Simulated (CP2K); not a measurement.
**C2H5N (SMILES C=NC): SVWN5/aug-cc-pVDZ**

Aim: the energy change on altering one bond length of C2H5N at SVWN5/aug-cc-pVDZ, from 2 runs. 

The calculation is run with CP2K 2026.2.

**The experiment to reproduce.**

NIST CCCBDB quotes, for the gas: dipole moment 1.53 D.

How close the calculation comes is told below.

## Step 1: The structure to begin with

The species is C2H5N (8 atoms), meant as a singlet with charge 0. SMILES: `C=NC`. Geometry: relaxed at PBE0-D4/def2-TZVP.

Bond lengths: C1–N2 1.257 Å, N2–C3 1.439 Å, C1–H4 1.100 Å, C1–H5 1.090 Å, C3–H6 1.100 Å, C3–H7 1.093 Å, C3–H8 1.093 Å. Angles: C1–N2–C3 117.9°, N2–C1–H4 123.2°, N2–C1–H5 119.4°, N2–C3–H6 113.7°, N2–C3–H7 109.0°, N2–C3–H8 109.1°, H4–C1–H5 117.3°, H6–C3–H7 109.1°, H6–C3–H8 109.1°, H7–C3–H8 106.7°.

## Step 2: The energy at SVWN5/aug-cc-pVDZ

The input, calc.inp:

```
&GLOBAL
  PROJECT_NAME calc
  RUN_TYPE ENERGY
  PRINT_LEVEL MEDIUM
&END
&FORCE_EVAL
  METHOD QUICKSTEP
  &DFT
    BASIS_SET_FILE_NAME ./aug_cc_pvdz.basis
    POTENTIAL_FILE_NAME POTENTIAL
    CHARGE 0
    MULTIPLICITY 1
    &QS
      METHOD GAPW
      EPS_DEFAULT 1.0E-10
    &END
    &MGRID
      CUTOFF 280
      REL_CUTOFF 50
      NGRIDS 4
    &END
    &POISSON
      PERIODIC NONE
      POISSON_SOLVER WAVELET
    &END
    &SCF
      SCF_GUESS ATOMIC
      EPS_SCF 1.0E-07
      MAX_SCF 150
      ADDED_MOS 5
      &DIAGONALIZATION
        ALGORITHM STANDARD
      &END
      &MIXING
        METHOD DIRECT_P_MIXING
        ALPHA 0.4
      &END
    &END
    &XC
      &XC_FUNCTIONAL
        &LDA_X
        &END
        &LDA_C_VWN
        &END
      &END
    &END
    &PRINT
      &MOMENTS
        PERIODIC F
        REFERENCE COM
        MAX_MOMENT 1
      &END
      &MO ON
        ENERGIES T
        OCCUPATION_NUMBERS T
        NDIGITS 6
        &EACH
          QS_SCF 0
        &END
        ADD_LAST NUMERIC
      &END
      &LOWDIN ON
      &END
      &HIRSHFELD OFF
      &END
    &END
  &END
  &SUBSYS
    &CELL
      ABC [angstrom] 14.6 14.6 14.6
      PERIODIC NONE
    &END
    &COORD
      C     -0.710300     0.748600    -0.789300
      N      0.446000     0.313400    -0.558400
      C      0.623700    -0.564000     0.568100
      H     -1.585200     0.492200    -0.173900
      H     -0.872600     1.413800    -1.636900
      H     -0.302900    -0.759200     1.127700
      H      1.036200    -1.514100     0.218000
      H      1.365100    -0.130600     1.244700
    &END
    &TOPOLOGY
      &CENTER_COORDINATES
      &END
    &END
    &KIND C
      BASIS_SET aug-cc-pVDZ
      POTENTIAL ALL
      LEBEDEV_GRID 194
      RADIAL_GRID 100
    &END
    &KIND N
      BASIS_SET aug-cc-pVDZ
      POTENTIAL ALL
      LEBEDEV_GRID 194
      RADIAL_GRID 100
    &END
    &KIND H
      BASIS_SET aug-cc-pVDZ
      POTENTIAL ALL
      LEBEDEV_GRID 194
      RADIAL_GRID 100
    &END
  &END
&END
```

Command:

```bash
$ OMP_NUM_THREADS=1 cp2k.psmp calc.inp > calc.out
```

Standard output:

```text
CP2K| version string:                                       CP2K version 2026.2
[...]
 GLOBAL| Method name                                                        CP2K
[...]
 GLOBAL| Run type                                                         ENERGY
[...]
 DFT| Spin restricted Kohn-Sham (RKS) calculation                            RKS
 DFT| Multiplicity                                                             1
[...]
 DFT| Charge                                                                   0
[...]
 FUNCTIONAL| LDA_X:
[...]
 FUNCTIONAL| LDA_C_VWN:
[...]
 QS| Method:                                                                GAPW
[...]
 QS| Density cutoff [a.u.]:                                                140.0
[...]
 QS| Relative density cutoff [a.u.]:                                        25.0
[...]
                             - Atoms:                                          8
[...]
                             - Spherical basis functions:                    114
[...]
 Number of electrons:                                                         24
[...]
     1 P_Mix/Diag. 0.40E+00    2.8     0.92945225      -133.1399112991 -1.33E+02
[...]
    16 DIIS/Diag.  0.11E-07    2.2     0.00000004      -132.7479138434 -1.71E-13
  *** SCF run converged in    16 steps ***
[...]
  Overlap energy of the core charge distribution:               0.00000669350073
  Self energy of the core charge distribution:               -113.07743977563398
  Core Hamiltonian energy:                                    -19.57012285002715
  Hartree energy:                                              42.93283846138461
  Exchange-correlation energy:                                 -7.89170171163954
[...]
                     Mulliken Population Analysis
 #  Atom  Element  Kind  Atomic population                           Net charge
       1     C        1          5.428496                              0.571504
       2     N        2          7.074369                             -0.074369
       3     C        1          5.189245                              0.810755
       4     H        3          1.278719                             -0.278719
       5     H        3          1.348701                             -0.348701
       6     H        3          1.229295                             -0.229295
       7     H        3          1.224907                             -0.224907
       8     H        3          1.226268                             -0.226268
 # Total charge                             24.000000                 -0.000000
[...]
  Dipole moment [Debye]
    X= -0.1120162E+01 Y= -0.3766516E+00 Z=  0.8476686E+00  Total=      1.4543631
 ENERGY| Total FORCE_EVAL ( QS ) energy [hartree]           -132.747913843400511
[...]
```

It took 38 s on 1 thread of Arm Neoverse V1, shared host; peak memory 1.1 GiB.

## Step 3: The distorted shape

The input, molecule.xyz:

```xyz
8

C     -0.579027     0.787071    -0.881637
N      0.577273     0.351871    -0.650737
C      0.754973    -0.525529     0.475763
H     -1.585200     0.492200    -0.173900
H     -0.741327     1.452271    -1.729237
H     -0.171627    -0.720729     1.035363
H      1.167473    -1.475629     0.125663
H      1.496373    -0.092129     1.152363
```

The input, job.inp:

```
&GLOBAL
    PROJECT_NAME job
    RUN_TYPE ENERGY
    PRINT_LEVEL MEDIUM
&END GLOBAL
&FORCE_EVAL
    METHOD QUICKSTEP
    &DFT
        BASIS_SET_FILE_NAME ./aug_cc_pvdz.basis
        POTENTIAL_FILE_NAME POTENTIAL
        &QS
            METHOD GAPW
            EPS_DEFAULT 1.0E-10
        &END QS
        &MGRID
            CUTOFF 280
            REL_CUTOFF 50
            NGRIDS 4
        &END MGRID
        &POISSON
            PERIODIC NONE
            POISSON_SOLVER WAVELET
        &END POISSON
        &SCF
            SCF_GUESS ATOMIC
            EPS_SCF 1.0E-06
            MAX_SCF 50
            &OT
                MINIMIZER DIIS
                PRECONDITIONER FULL_SINGLE_INVERSE
            &END OT
            &OUTER_SCF
                EPS_SCF 1.0E-06
                MAX_SCF 10
            &END OUTER_SCF
        &END SCF
        &XC
            &XC_FUNCTIONAL
                &LDA_X
                &END LDA_X
                &LDA_C_VWN
                &END LDA_C_VWN
            &END XC_FUNCTIONAL
        &END XC
        &PRINT
            &MOMENTS
                PERIODIC F
                REFERENCE COM
                MAX_MOMENT 1
            &END MOMENTS
            &MO_CUBES
                NLUMO 5
                NHOMO -1
                WRITE_CUBE F
            &END MO_CUBES
            &LOWDIN ON
            &END LOWDIN
            &HIRSHFELD OFF
            &END HIRSHFELD
            &MO_MOLDEN ON
                NDIGITS 8
                NLUMO 5
            &END MO_MOLDEN
        &END PRINT
    &END DFT
    &SUBSYS
        &CELL
            ABC 14.7 14.7 14.7
            PERIODIC NONE
        &END CELL
        &TOPOLOGY
            COORD_FILE_NAME molecule.xyz
            COORD_FILE_FORMAT XYZ
            &CENTER_COORDINATES
            &END CENTER_COORDINATES
        &END TOPOLOGY
        &KIND C
            BASIS_SET aug-cc-pVDZ
            POTENTIAL ALL
            LEBEDEV_GRID 194
            RADIAL_GRID 100
        &END KIND
        &KIND N
            BASIS_SET aug-cc-pVDZ
            POTENTIAL ALL
            LEBEDEV_GRID 194
            RADIAL_GRID 100
        &END KIND
        &KIND H
            BASIS_SET aug-cc-pVDZ
            POTENTIAL ALL
            LEBEDEV_GRID 194
            RADIAL_GRID 100
        &END KIND
    &END SUBSYS
&END FORCE_EVAL
```

Command:

```bash
$ OMP_NUM_THREADS=1 cp2k.psmp -i job.inp -o job.out
```

Standard output (excerpt; [...] marks lines left out):

```text
CP2K| version string:                                       CP2K version 2026.2
[...]
 GLOBAL| Method name                                                        CP2K
[...]
 GLOBAL| Run type                                                         ENERGY
[...]
 DFT| Spin restricted Kohn-Sham (RKS) calculation                            RKS
 DFT| Multiplicity                                                             1
[...]
 DFT| Charge                                                                   0
[...]
 FUNCTIONAL| LDA_X:
[...]
 FUNCTIONAL| LDA_C_VWN:
[...]
 QS| Method:                                                                GAPW
[...]
 QS| Density cutoff [a.u.]:                                                140.0
[...]
 QS| Relative density cutoff [a.u.]:                                        25.0
[...]
                             - Atoms:                                          8
[...]
                             - Spherical basis functions:                    114
[...]
 Number of electrons:                                                         24
[...]
     1 OT DIIS     0.80E-01    2.8     0.46129044      -122.8401415288 -1.23E+02
[...]
    48 OT DIIS     0.80E-01    2.2     0.00000099      -132.7398822018 -1.76E-12
  *** SCF run converged in    48 steps ***
[...]
  Overlap energy of the core charge distribution:               0.00000602268094
  Self energy of the core charge distribution:               -113.07743977563398
  Core Hamiltonian energy:                                    -19.71000927675360
  Hartree energy:                                              43.04464709229904
  Exchange-correlation energy:                                 -7.84453126868521
[...]
                     Mulliken Population Analysis
 #  Atom  Element  Kind  Atomic population                           Net charge
       1     C        1          5.765818                              0.234182
       2     N        2          7.024563                             -0.024563
       3     C        1          5.164739                              0.835261
       4     H        3          1.002217                             -0.002217
       5     H        3          1.367115                             -0.367115
[...]
  Dipole moment [Debye]
    X= -0.9140917E+00 Y= -0.3628190E+00 Z=  0.7654677E+00  Total=      1.2462512
[...]
 HOMO - LUMO gap [eV] :    4.340601
 ENERGY| Total FORCE_EVAL ( QS ) energy [hartree]           -132.739882201762384
[...]
```

Wall time 3.7 min (1 thread of Arm Neoverse V1, shared host); peak memory 1.1 GiB.

## Step 4: Outcome

Level: SVWN5/aug-cc-pVDZ.

| quantity | value |
| --- | --- |
| first shape: total energy | -132.74791 Eh |
| first shape: dipole moment | 1.45 D |
| first shape: HOMO energy | -5.96 eV |
| first shape: LUMO energy | -1.72 eV |
| first shape: HOMO–LUMO gap | 4.24 eV |
| distorted shape: total energy | -132.73988 Eh |
| distorted shape: dipole moment | 1.25 D |
| distorted shape: HOMO energy | -6.08 eV |
| distorted shape: LUMO energy | -1.74 eV |
| distorted shape: HOMO–LUMO gap | 4.34 eV |
| energy change with the C1–H4 bond stretched from 1.100 to 1.265 Å | 0.219 eV |

What this shows: With the C1–H4 bond stretched from 1.100 to 1.265 Å the energy rises by 0.22 eV (21.1 kJ/mol). The first shape isn't relaxed at this level, so the change isn't measured from a minimum. Experiment gives 1.53 D for the dipole moment (NIST CCCBDB), so the computed value is 0.08 D (5 %) too low.
